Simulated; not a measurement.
# BSiH₂ (quartet): correlated methods under varied settings at scale of all distances = 0.887

What do other methods and options give for BSiH₂ (quartet) at this geometry, and how long do they take?

Computed with an electronic-structure code, Gaussian basis. Level: the settings change from run to run.

12 further runs of the same task are left out: 10 that didn't finish, 2 set aside as unsound or not needed.

## 1. What is computed

The geometry derives from a PBE0/def2-TZVP stationary point (not a proven minimum). All distances are scaled together.

4 atoms, charge 0, spin multiplicity 4.

Atoms are counted from 1 here; the program's logs count them from 0.

Bond lengths: Si1–B2 1.768 Å, B2–H3 1.057 Å, B2–H4 1.057 Å. Angles: Si1–B2–H3 115.4°, Si1–B2–H4 115.4°, H3–B2–H4 129.2°.

## 2. CASSCF(5,5)/6-31G

File in.yaml:

```yaml
crystal:
  periodic: [false, false, false]
  atoms:
    - {symbol: Si, position_ang: [0.000000, 0.000000, 0.576520]}
    - {symbol: B, position_ang: [0.000000, 0.000000, -1.191096]}
    - {symbol: H, position_ang: [0.000000, -0.954371, -1.644399]}
    - {symbol: H, position_ang: [0.000000, 0.954371, -1.644399]}
basis:
  gaussian: {orbitals: 6-31G}
magnetization: {spin_polarized: false, initial_magnetization: 3}
correlation: {active_space: {window: {electrons: 5, orbitals: 5}, states: [{multiplicity: 4, weights: [1, 0.5, 0.5, 1]}, {multiplicity: 6, weights: [1]}]}}
```

Started as:

```bash
$ dft run in.yaml --threads 1 --pin off --events-out ev --progress --plain --max-ram 2393MiB
```

What it wrote:

```text
Functional definition: HF
  name "HF"
  cite "Fock, Z. Phys. 61, 126 (1930) doi:10.1007/BF01340294"
  parent pbe
  exchange = exact_x
  correlation = 0
561 factors; integrals over basis functions are off by at most 1.4e-7 eV
mean field evaluation 1: about -8558.9799 eV, gradient 9.7e0 eV
mean field evaluation 2: about -8558.9813 eV, gradient 9.7e0 eV
mean field evaluation 4: about -8559.9426 eV, gradient 1.8e0 eV
mean field evaluation 8: about -8560.1022 eV, gradient 1.5e-1 eV
mean field -8560.10252447 eV, -314.5779655284 hartree, gradient 2.9e-6 eV, S^2 3.750000; 0 other end points of the search recorded, 0 dependent functions left out
reference -8560.10252447 eV, -314.5779655284 hartree; 12, 9 occupied and 14, 17 virtual orbitals, 561 factors
state -8560.22267581 eV, -314.5823810087 hartree
state -8557.22013786 eV, -314.4720397744 hartree
state -8556.20867433 eV, -314.4348691750 hartree
state -8555.66519316 eV, -314.4148966105 hartree
state -8553.67582384 eV, -314.3417886364 hartree
Total energy: -8556.56952473 eV, -314.4481301826 hartree
```

Wall time 0.3 s (1 thread of Arm Neoverse V2, shared host).

From the report: 25 determinants; active occupations (of the averaged states) 1.55, 1.02, 0.94, 0.88, 0.61.

## 3. CASSCF(7,5)/STO-3G

File in.yaml:

```yaml
crystal:
  periodic: [false, false, false]
  atoms:
    - {symbol: Si, position_ang: [0.000000, 0.000000, 0.576520]}
    - {symbol: B, position_ang: [0.000000, 0.000000, -1.191096]}
    - {symbol: H, position_ang: [0.000000, -0.954371, -1.644399]}
    - {symbol: H, position_ang: [0.000000, 0.954371, -1.644399]}
basis:
  gaussian: {orbitals: STO-3G}
magnetization: {spin_polarized: false, initial_magnetization: 3}
correlation: {active_space: {window: {electrons: 7, orbitals: 5}, states: [{multiplicity: 4, weights: [0.5, 0.5, 0.5]}]}}
scf: {lower_state_search: full}
```

Launched as before.

What it wrote, cut to the lines that bear on the results:

```text
Functional definition: HF
  name "HF"
  cite "Fock, Z. Phys. 61, 126 (1930) doi:10.1007/BF01340294"
  parent pbe
[...]
262 factors; integrals over basis functions are off by at most 2.6e-8 eV
[...]
mean field -8461.28520514 eV, -310.9464960238 hartree, gradient 3.3e-6 eV, S^2 3.750000; 5 other end points of the search recorded, 0 dependent functions left out
reference -8461.28520514 eV, -310.9464960238 hartree; 12, 9 occupied and 4, 7 virtual orbitals, 262 factors
state -8461.21483297 eV, -310.9439098943 hartree
state -8454.39586225 eV, -310.6933173422 hartree
state -8454.17502103 eV, -310.6852015771 hartree
Total energy: -8456.59523875 eV, -310.7741429379 hartree
```

Run time: 0.36 s. Hardware: 1 thread of Arm Neoverse V2, shared host.

From the report: 10 determinants; active occupations (of the averaged states) 2.00, 1.33, 1.33, 1.33, 1.00.

## 4. MRCISD+Q(relaxed)(9,6)/STO-3G

Changes to in.yaml since step 3:

```diff
@@ -10,3 +10,2 @@
 magnetization: {spin_polarized: false, initial_magnetization: 3}
-correlation: {active_space: {window: {electrons: 7, orbitals: 5}, states: [{multiplicity: 4, weights: [0.5, 0.5, 0.5]}]}}
-scf: {lower_state_search: full}
+correlation: {method: fic_mrcisd_q_relaxed, electrons: all, active_space: {window: {electrons: 9, orbitals: 6}}}
```

The command is unchanged.

What it wrote, cut to the lines that bear on the results:

```text
Functional definition: HF
  name "HF"
  cite "Fock, Z. Phys. 61, 126 (1930) doi:10.1007/BF01340294"
  parent pbe
[...]
184 factors; integrals over basis functions are off by at most 7.3e-5 eV
[...]
mean field -8461.28512481 eV, -310.9464930719 hartree, gradient 2.9e-6 eV, S^2 3.750000; 0 other end points of the search recorded, 0 dependent functions left out
reference -8461.28512481 eV, -310.9464930719 hartree; 12, 9 occupied and 4, 7 virtual orbitals, 184 factors
state -8461.28786771 eV, -310.9465938715 hartree
contracted CI cycle   1: correlation 0.00000000 eV, 0.0000000000 hartree, residual 9.58e0 eV
contracted CI cycle   2: correlation -1.69001266 eV, -0.0621068198 hartree, residual 2.68e0 eV
contracted CI cycle   3: correlation -1.80061261 eV, -0.0661712931 hartree, residual 6.60e-1 eV
contracted CI cycle   4: correlation -1.81157250 eV, -0.0665740613 hartree, residual 2.82e-1 eV
contracted CI cycle   5: correlation -1.81449376 eV, -0.0666814156 hartree, residual 1.75e-1 eV
contracted CI cycle   6: correlation -1.81496641 eV, -0.0666987852 hartree, residual 5.26e-2 eV
contracted CI cycle   7: correlation -1.81500827 eV, -0.0667003238 hartree, residual 1.37e-2 eV
contracted CI cycle   8: correlation -1.81501113 eV, -0.0667004288 hartree, residual 4.56e-3 eV
contracted CI cycle   9: correlation -1.81501142 eV, -0.0667004395 hartree, residual 1.14e-3 eV
state -8461.28786771 eV, -310.9465938715 hartree; corrected -8463.20725403 eV, -311.0171300176 hartree
Total energy: -8463.20725403 eV, -311.0171300176 hartree
```

Wall time 0.72 s (1 thread of Arm Neoverse V2, shared host).

From the report: 6 determinants; active occupations 2.00, 2.00, 2.00, 1.00, 1.00, 1.00.

## 5. BCCD on ROHF/6-31G

Changes to in.yaml since step 4:

```diff
@@ -8,4 +8,5 @@
 basis:
-  gaussian: {orbitals: STO-3G}
+  gaussian: {orbitals: 6-31G}
 magnetization: {spin_polarized: false, initial_magnetization: 3}
-correlation: {method: fic_mrcisd_q_relaxed, electrons: all, active_space: {window: {electrons: 9, orbitals: 6}}}
+correlation: {method: bccd, electrons: outside_noble_gas}
+output: {forces: true}
```

Launched as before.

What it wrote, cut to the lines that bear on the results:

```text
Functional definition: HF
  name "HF"
  cite "Fock, Z. Phys. 61, 126 (1930) doi:10.1007/BF01340294"
  parent pbe
[...]
330 factors; integrals over basis functions are off by at most 1.8e-4 eV
[...]
mean field -8560.10247619 eV, -314.5779637541 hartree, gradient 2.4e-6 eV, S^2 3.750000; 1 other end points of the search recorded, 0 dependent functions left out
determinant -8560.10247619 eV, -314.5779637541 hartree, with singles and doubles -8562.60393374 eV, -314.6698906237 hartree
determinant -8557.21573422 eV, -314.4718779435 hartree, with singles and doubles -8559.87099436 eV, -314.5694569537 hartree
6 core orbitals not correlated: weight in the atoms' cores, before any rotation towards them, 1.000 or more for the frozen orbitals, at most 0.000 for the correlated occupied ones
reference -8560.10247619 eV, -314.5779637541 hartree; 6, 3 occupied and 14, 17 virtual orbitals, 330 factors
second order -1.90143809 eV of doubles, -0.00969258 eV of singles
cycle   1  -2.50176704 eV  change   -3.1e-4 eV  update   7.9e-3
[...]
cycle  10  -2.49793307 eV  change    2.8e-7 eV  update   6.8e-7
[...]
Total energy: -8562.60040925 eV, -314.6697611011 hartree
Atom 0 at     0.000000     0.000000     0.576520 Å, force     0.000000    -0.000000     5.941074 eV/Å
Atom 1 at     0.000000     0.000000    -1.191096 Å, force     0.000000     0.000000    -0.821253 eV/Å
Atom 2 at     0.000000    -0.954371    -1.644399 Å, force    -0.000000    -4.295338    -2.559910 eV/Å
Atom 3 at     0.000000     0.954371    -1.644399 Å, force     0.000000     4.295338    -2.559910 eV/Å
Dipole moment:    -0.000000    -0.000000     0.095695 e Å
```

Run time: 0.69 s. Hardware: 1 thread of Arm Neoverse V2, shared host.

From the report: correlation -2.4979 eV; largest double amplitude 0.09.

## 6. BCCD(T) on UHF/def2-mTZVP

Changes to in.yaml since step 5:

```diff
@@ -8,5 +8,5 @@
 basis:
-  gaussian: {orbitals: 6-31G}
-magnetization: {spin_polarized: false, initial_magnetization: 3}
-correlation: {method: bccd, electrons: outside_noble_gas}
-output: {forces: true}
+  gaussian: {orbitals: def2-mTZVP}
+magnetization: {spin_polarized: true, initial_magnetization: 3}
+correlation: {method: bccd_t, electrons: valence, diis_vectors: 4}
+scf: {lower_state_search: light}
```

Launched as before.

What it wrote, cut to the lines that bear on the results:

```text
Functional definition: HF
  name "HF"
  cite "Fock, Z. Phys. 61, 126 (1930) doi:10.1007/BF01340294"
  parent pbe
[...]
429 factors; integrals over basis functions are off by at most 1.4e-3 eV
[...]
mean field -8561.33941462 eV, -314.6234204029 hartree, gradient 1.0e-6 eV, S^2 3.751614; 1 other end points of the search recorded, 0 dependent functions left out
determinant -8561.33941462 eV, -314.6234204029 hartree, with singles and doubles -8565.36843860 eV, -314.7714843032 hartree
determinant -8558.88888769 eV, -314.5333651993 hartree, with singles and doubles -8563.00629125 eV, -314.6846769892 hartree
6 core orbitals not correlated: weight in the atoms' cores, before any rotation towards them, 1.000 or more for the frozen orbitals, at most 0.000 for the correlated occupied ones
reference -8561.33941462 eV, -314.6234204029 hartree; 6, 3 occupied and 35, 38 virtual orbitals, 429 factors
second order -3.29595798 eV of doubles, -0.00000000 eV of singles
cycle   1  -4.03441888 eV  change   -1.5e-1 eV  update   2.2e-2
[...]
cycle   9  -4.04855884 eV  change   -1.3e-6 eV  update   9.0e-6
perturbative correction -0.14611748 eV, -0.0053697184 hartree
Total energy: -8565.53409094 eV, -314.7775719145 hartree
```

Wall time 1.3 s (1 thread of Arm Neoverse V2, shared host).

From the report: ⟨S²⟩ of the determinant 3.752 (pure quartet: 3.75); correlation -4.1947 eV; largest double amplitude 0.08.

## 7. BCCD on ROHF/6-31G

File in.yaml:

```yaml
crystal:
  periodic: [false, false, false]
  atoms:
    - {symbol: Si, position_ang: [0.000000, 0.000000, 0.576520]}
    - {symbol: B, position_ang: [0.000000, 0.000000, -1.191096]}
    - {symbol: H, position_ang: [0.000000, -0.954371, -1.644399]}
    - {symbol: H, position_ang: [0.000000, 0.954371, -1.644399]}
basis:
  gaussian: {orbitals: 6-31G}
magnetization: {spin_polarized: false, initial_magnetization: 3}
correlation: {method: bccd, electrons: outside_noble_gas}
```

Same command.

What it wrote, cut to the lines that bear on the results:

```text
Functional definition: HF
  name "HF"
  cite "Fock, Z. Phys. 61, 126 (1930) doi:10.1007/BF01340294"
  parent pbe
[...]
330 factors; integrals over basis functions are off by at most 1.8e-4 eV
[...]
mean field -8560.10247619 eV, -314.5779637541 hartree, gradient 2.4e-6 eV, S^2 3.750000; 1 other end points of the search recorded, 0 dependent functions left out
determinant -8560.10247619 eV, -314.5779637541 hartree, with singles and doubles -8562.60393374 eV, -314.6698906237 hartree
determinant -8557.21573422 eV, -314.4718779435 hartree, with singles and doubles -8559.87099436 eV, -314.5694569537 hartree
6 core orbitals not correlated: weight in the atoms' cores, before any rotation towards them, 1.000 or more for the frozen orbitals, at most 0.000 for the correlated occupied ones
reference -8560.10247619 eV, -314.5779637541 hartree; 6, 3 occupied and 14, 17 virtual orbitals, 330 factors
second order -1.90143809 eV of doubles, -0.00969258 eV of singles
cycle   1  -2.50176703 eV  change   -3.1e-4 eV  update   7.9e-3
[...]
cycle   8  -2.49793422 eV  change    3.6e-7 eV  update   6.7e-6
Total energy: -8562.60041041 eV, -314.6697611436 hartree
```

Wall time 0.48 s (1 thread of Arm Neoverse V2, shared host).

From the report: correlation -2.4979 eV; largest double amplitude 0.09.

## 8. All runs side by side

Where basis and cores are those of an earlier FCI/6-31G run (-8562.6798 eV), and the state is the same kind, the miss against it is given.

| level | correlated | functions | energy (eV) | from FCI (meV) | time |
| --- | --- | --- | --- | --- | --- |
| CASSCF(5,5)/6-31G (mean of several states) |  | 26 | -8556.5695 |  | 0.3 s |
| CASSCF(7,5)/STO-3G (mean of several states) |  | 16 | -8456.5952 |  | 0.36 s |
| MRCISD+Q(relaxed)(9,6)/STO-3G | all | 16 | -8463.2073 |  | 0.72 s |
| BCCD on ROHF/6-31G | outside noble gas | 26 | -8562.6004 | 79.3 | 0.69 s |
| BCCD(T) on UHF/def2-mTZVP | valence | 47 | -8565.5341 |  | 1.3 s |
| BCCD on ROHF/6-31G | outside noble gas | 26 | -8562.6004 | 79.3 | 0.48 s |

## 9. Outcome

| quantity | value |
| --- | --- |
| runs | 6 |
| quickest | CASSCF(5,5)/6-31G (mean of several states), 0.3 s |
| slowest | BCCD(T) on UHF/def2-mTZVP, 1.3 s |

What this shows: Total energies in different bases, with other cores or another treatment of relativity can't be set against each other. BCCD(T) on UHF/def2-mTZVP took 4 times as long as CASSCF(5,5)/6-31G (mean of several states); the jobs differ in more than the method. 
